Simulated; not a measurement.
# MgNH (triplet): wave-function methods side by side at distance N1–Mg2 = 1.655 Å, 6-31G

Aim: climb from Hartree-Fock through coupled cluster and multireference methods for MgNH (triplet) at one geometry and basis, and see what each rung misses.

Program: an electronic-structure code, Gaussian basis. Level of theory: 6-31G, core rule «outside noble gas», up to 6 orbitals frozen. These are calculated values, not measurements.

The runs, in order: UHF; CCSD(T) on ROHF; CCSD(T) on UHF; BCCD(T) on ROHF; CISD as a restricted active space (open shells left free, so some higher excitations enter); CCSDT(Q) on ROHF; CCSDT(Q) on UHF; CISDTQ; CCSDTQ on ROHF; CCSDTQ on UHF; CASSCF and MRCISD+Q, 4 electrons in 4 orbitals; CASSCF and NEVPT2, 4 electrons in 4 orbitals; Full CI.

29 further runs of the same task are left out: 14 for a known fault of the program, 12 that didn't finish, 3 set aside as unsound or not needed. Runs told in other sessions of the task aren't counted.

## 1. The geometry

The geometry derives from a PBE0/def2-TZVP stationary point (not a proven minimum). One bond is set to the value named and the two fragments are kept rigid.

3 atoms, charge 0, spin multiplicity 3.

Atoms are counted from 1 here; the program's logs count them from 0.

Bond lengths: N1–Mg2 1.655 Å, N1–H3 1.011 Å. Angles: Mg2–N1–H3 180.0°.

In the tables R marks a restricted open-shell determinant and U an unrestricted one; 'pair' is the active space of 4 electrons in 4 orbitals; energies count from the table's Hartree-Fock row.

## 2. UHF

Contents of in.yaml:

```yaml
crystal:
  periodic: [false, false, false]
  atoms:
    - {symbol: N, position_ang: [0.000000, 0.000000, 0.214667]}
    - {symbol: Mg, position_ang: [0.000000, 0.000000, -1.440333]}
    - {symbol: H, position_ang: [0.000000, 0.000000, 1.225667]}
basis:
  gaussian: {orbitals: 6-31G}
magnetization: {spin_polarized: true, initial_magnetization: 2}
hamiltonian: {xc: hf}
output: {orbitals: {seedname: orbitals}}
```

Run with:

```bash
$ dft run in.yaml --threads 1 --pin off --events-out ev --progress --plain --max-ram 2393MiB
```

Standard output:

```text
Functional definition: HF
  name "HF"
  cite "Fock, Z. Phys. 61, 126 (1930) doi:10.1007/BF01340294"
  parent pbe
  exchange = exact_x
  correlation = 0
301 factors; integrals over basis functions are off by at most 2.5e-4 eV
mean field evaluation 1: about -6924.2699 eV, gradient 1.6e1 eV
mean field evaluation 2: about -6924.2972 eV, gradient 1.6e1 eV
mean field evaluation 4: about -6926.0253 eV, gradient 1.6e0 eV
mean field evaluation 8: about -6926.0967 eV, gradient 8.7e-4 eV
mean field evaluation 16: about -6919.8417 eV, gradient 1.1e1 eV
mean field -6926.09667955 eV, -254.5293582966 hartree, gradient 9.9e-6 eV, S^2 2.004667; 0 other end points of the search recorded, 0 dependent functions left out
reference -6926.09667955 eV, -254.5293582966 hartree; 11, 9 occupied and 13, 15 virtual orbitals, 301 factors
Total energy: -6926.09667955 eV, -254.5293582966 hartree
```

Wall time 0.18 s (1 thread of Arm Neoverse V2, shared host).

From the report: ⟨S²⟩ of the determinant 2.005 (pure triplet: 2.00).

## 3. CCSD(T) on ROHF

in.yaml, as its differences from that of step 2:

```diff
@@ -8,4 +8,3 @@
   gaussian: {orbitals: 6-31G}
-magnetization: {spin_polarized: true, initial_magnetization: 2}
-hamiltonian: {xc: hf}
-output: {orbitals: {seedname: orbitals}}
+magnetization: {spin_polarized: false, initial_magnetization: 2}
+correlation: {method: ccsd_t, electrons: outside_noble_gas}
```

Launched as before.

Standard output (excerpt; [...] marks lines left out):

```text
Functional definition: HF
  name "HF"
  cite "Fock, Z. Phys. 61, 126 (1930) doi:10.1007/BF01340294"
  parent pbe
[...]
301 factors; integrals over basis functions are off by at most 2.5e-4 eV
[...]
mean field -6926.06032141 eV, -254.5280221594 hartree, gradient 2.2e-6 eV, S^2 2.000000; 3 other end points of the search recorded, 0 dependent functions left out
determinant -6926.06032141 eV, -254.5280221594 hartree, with singles and doubles -6928.84783425 eV, -254.6304613669 hartree
determinant -6923.30149692 eV, -254.4266372295 hartree, with singles and doubles -6926.16750497 eV, -254.5319610829 hartree
6 core orbitals not correlated: weight in the atoms' cores, before any rotation towards them, 0.999 or more for the frozen orbitals, at most 0.000 for the correlated occupied ones
reference -6926.06032141 eV, -254.5280221594 hartree; 5, 3 occupied and 13, 15 virtual orbitals, 301 factors
second order -2.41950498 eV of doubles, -0.01808772 eV of singles
cycle   1  -2.78827997 eV  change   -7.7e-4 eV  update   1.2e-3
[...]
cycle   8  -2.78951451 eV  change    5.9e-6 eV  update   3.1e-6
perturbative correction -0.04567285 eV, -0.0016784464 hartree
Total energy: -6928.89550877 eV, -254.6322133733 hartree
```

Wall time 0.48 s (1 thread of Arm Neoverse V2, shared host).

From the report: correlation -2.8352 eV; T1 0.023; largest double amplitude 0.05.

## 4. CCSD(T) on UHF

in.yaml, as its differences from that of step 3:

```diff
@@ -8,3 +8,3 @@
   gaussian: {orbitals: 6-31G}
-magnetization: {spin_polarized: false, initial_magnetization: 2}
+magnetization: {spin_polarized: true, initial_magnetization: 2}
 correlation: {method: ccsd_t, electrons: outside_noble_gas}
```

Same command.

Standard output (excerpt; [...] marks lines left out):

```text
Functional definition: HF
  name "HF"
  cite "Fock, Z. Phys. 61, 126 (1930) doi:10.1007/BF01340294"
  parent pbe
[...]
301 factors; integrals over basis functions are off by at most 2.5e-4 eV
[...]
mean field -6926.09667955 eV, -254.5293582966 hartree, gradient 4.9e-6 eV, S^2 2.004667; 4 other end points of the search recorded, 0 dependent functions left out
determinant -6926.09667955 eV, -254.5293582966 hartree, with singles and doubles -6928.84852238 eV, -254.6304866553 hartree
determinant -6923.43856838 eV, -254.4316745127 hartree, with singles and doubles -6926.16964613 eV, -254.5320397689 hartree
6 core orbitals not correlated: weight in the atoms' cores, before any rotation towards them, 0.999 or more for the frozen orbitals, at most 0.000 for the correlated occupied ones
reference -6926.09667955 eV, -254.5293582966 hartree; 5, 3 occupied and 13, 15 virtual orbitals, 301 factors
second order -2.41097899 eV of doubles, -0.00000000 eV of singles
cycle   1  -2.75263349 eV  change   -7.9e-4 eV  update   1.2e-3
[...]
cycle   8  -2.75394369 eV  change    4.5e-6 eV  update   2.8e-6
perturbative correction -0.04540819 eV, -0.0016687201 hartree
Total energy: -6928.89603143 eV, -254.6322325805 hartree
```

Run time: 0.63 s. Hardware: 1 thread of Arm Neoverse V2, shared host.

From the report: ⟨S²⟩ of the determinant 2.005 (pure triplet: 2.00); correlation -2.7994 eV; T1 0.021; largest double amplitude 0.05.

## 5. BCCD(T) on ROHF

in.yaml, as its differences from that of step 4:

```diff
@@ -8,3 +8,3 @@
   gaussian: {orbitals: 6-31G}
-magnetization: {spin_polarized: true, initial_magnetization: 2}
-correlation: {method: ccsd_t, electrons: outside_noble_gas}
+magnetization: {spin_polarized: false, initial_magnetization: 2}
+correlation: {method: bccd_t, electrons: outside_noble_gas}
```

Same command.

Standard output (excerpt; [...] marks lines left out):

```text
Functional definition: HF
  name "HF"
  cite "Fock, Z. Phys. 61, 126 (1930) doi:10.1007/BF01340294"
  parent pbe
[...]
301 factors; integrals over basis functions are off by at most 2.5e-4 eV
[...]
mean field -6926.06032141 eV, -254.5280221594 hartree, gradient 2.2e-6 eV, S^2 2.000000; 3 other end points of the search recorded, 0 dependent functions left out
determinant -6926.06032141 eV, -254.5280221594 hartree, with singles and doubles -6928.84783425 eV, -254.6304613669 hartree
determinant -6923.30149692 eV, -254.4266372295 hartree, with singles and doubles -6926.16750497 eV, -254.5319610829 hartree
6 core orbitals not correlated: weight in the atoms' cores, before any rotation towards them, 0.999 or more for the frozen orbitals, at most 0.000 for the correlated occupied ones
reference -6926.06032141 eV, -254.5280221594 hartree; 5, 3 occupied and 13, 15 virtual orbitals, 301 factors
second order -2.41950498 eV of doubles, -0.01808772 eV of singles
cycle   1  -2.77721565 eV  change    1.0e-2 eV  update   8.9e-3
[...]
cycle  10  -2.77747141 eV  change    8.9e-7 eV  update   3.9e-6
perturbative correction -0.05701171 eV, -0.0020951418 hartree
Total energy: -6928.89480453 eV, -254.6321874928 hartree
```

It took 0.57 s on 1 thread of Arm Neoverse V2, shared host.

From the report: correlation -2.8345 eV; largest double amplitude 0.05.

## 6. CISD as a restricted active space (open shells left free, so some higher excitations enter)

in.yaml, as its differences from that of step 5:

```diff
@@ -9,2 +9,2 @@
 magnetization: {spin_polarized: false, initial_magnetization: 2}
-correlation: {method: bccd_t, electrons: outside_noble_gas}
+correlation: {active_space: {ras: {orbitals: [3, 2, 13], electrons: 8, max_holes: 2, max_particles: 2}, fixed_orbitals: true}}
```

Same command.

Standard output:

```text
Functional definition: HF
  name "HF"
  cite "Fock, Z. Phys. 61, 126 (1930) doi:10.1007/BF01340294"
  parent pbe
  exchange = exact_x
  correlation = 0
301 factors; integrals over basis functions are off by at most 2.5e-4 eV
mean field evaluation 1: about -6924.4390 eV, gradient 2.1e1 eV
mean field evaluation 2: about -6924.4661 eV, gradient 2.1e1 eV
mean field evaluation 4: about -6926.0197 eV, gradient 2.4e0 eV
mean field evaluation 8: about -6926.0603 eV, gradient 7.5e-4 eV
mean field evaluation 16: about -6926.0603 eV, gradient 2.1e-4 eV
mean field -6926.06032141 eV, -254.5280221594 hartree, gradient 2.2e-6 eV, S^2 2.000000; 2 other end points of the search recorded, 0 dependent functions left out
reference -6926.06032141 eV, -254.5280221594 hartree; 11, 9 occupied and 13, 15 virtual orbitals, 301 factors
state -6928.75158011 eV, -254.6269240924 hartree
Total energy: -6928.75158011 eV, -254.6269240924 hartree
```

Wall time 0.6 s (1 thread of Arm Neoverse V2, shared host).

From the report: 3,900 determinants.

## 7. CCSDT(Q) on ROHF

in.yaml, as its differences from that of step 6:

```diff
@@ -9,2 +9,2 @@
 magnetization: {spin_polarized: false, initial_magnetization: 2}
-correlation: {active_space: {ras: {orbitals: [3, 2, 13], electrons: 8, max_holes: 2, max_particles: 2}, fixed_orbitals: true}}
+correlation: {method: ccsdt_q, electrons: outside_noble_gas}
```

Launched as before.

Standard output (excerpt; [...] marks lines left out):

```text
Functional definition: HF
  name "HF"
  cite "Fock, Z. Phys. 61, 126 (1930) doi:10.1007/BF01340294"
  parent pbe
[...]
504 factors; integrals over basis functions are off by at most 1.2e-7 eV
[...]
mean field -6926.06039827 eV, -254.5280249840 hartree, gradient 2.2e-6 eV, S^2 2.000000; 3 other end points of the search recorded, 0 dependent functions left out
determinant -6926.06039827 eV, -254.5280249840 hartree, with singles and doubles -6928.84791072 eV, -254.6304641771 hartree
determinant -6923.30158720 eV, -254.4266405471 hartree, with singles and doubles -6926.16760651 eV, -254.5319648142 hartree
6 core orbitals not correlated: weight in the atoms' cores, before any rotation towards them, 0.999 or more for the frozen orbitals, at most 0.000 for the correlated occupied ones
reference -6926.06039827 eV, -254.5280249840 hartree; 5, 3 occupied and 13, 15 virtual orbitals, 504 factors
second order -2.41951752 eV of doubles, -0.01808750 eV of singles
cycle   1  -2.62516212 eV  change   -1.9e-1 eV  update   6.1e-2
[...]
cycle  18  -2.84521996 eV  change    3.3e-7 eV  update   9.7e-7
perturbative correction -0.00677110 eV, -0.0002488334 hartree
Total energy: -6928.91238933 eV, -254.6328337224 hartree
```

It took 2.6 s on 1 thread of Arm Neoverse V2, shared host.

From the report: correlation -2.8520 eV; T1 0.023; largest double amplitude 0.05.

## 8. CCSDT(Q) on UHF

in.yaml, as its differences from that of step 7:

```diff
@@ -8,3 +8,3 @@
   gaussian: {orbitals: 6-31G}
-magnetization: {spin_polarized: false, initial_magnetization: 2}
+magnetization: {spin_polarized: true, initial_magnetization: 2}
 correlation: {method: ccsdt_q, electrons: outside_noble_gas}
```

The command is unchanged.

Standard output (excerpt; [...] marks lines left out):

```text
Functional definition: HF
  name "HF"
  cite "Fock, Z. Phys. 61, 126 (1930) doi:10.1007/BF01340294"
  parent pbe
[...]
504 factors; integrals over basis functions are off by at most 1.2e-7 eV
[...]
mean field -6926.09675587 eV, -254.5293611013 hartree, gradient 4.9e-6 eV, S^2 2.004667; 4 other end points of the search recorded, 0 dependent functions left out
determinant -6926.09675587 eV, -254.5293611013 hartree, with singles and doubles -6928.84859874 eV, -254.6304894615 hartree
determinant -6923.43865941 eV, -254.4316778582 hartree, with singles and doubles -6926.16974669 eV, -254.5320434643 hartree
6 core orbitals not correlated: weight in the atoms' cores, before any rotation towards them, 0.999 or more for the frozen orbitals, at most 0.000 for the correlated occupied ones
reference -6926.09675587 eV, -254.5293611013 hartree; 5, 3 occupied and 13, 15 virtual orbitals, 504 factors
second order -2.41099151 eV of doubles, -0.00000000 eV of singles
cycle   1  -2.59235760 eV  change   -1.8e-1 eV  update   6.0e-2
[...]
cycle  18  -2.80946669 eV  change    2.0e-7 eV  update   8.8e-7
perturbative correction -0.00759964 eV, -0.0002792816 hartree
Total energy: -6928.91382220 eV, -254.6328863795 hartree
```

Run time: 2.5 s. Hardware: 1 thread of Arm Neoverse V2, shared host.

From the report: ⟨S²⟩ of the determinant 2.005 (pure triplet: 2.00); correlation -2.8171 eV; T1 0.021; largest double amplitude 0.05.

[end of part 1 of 2]
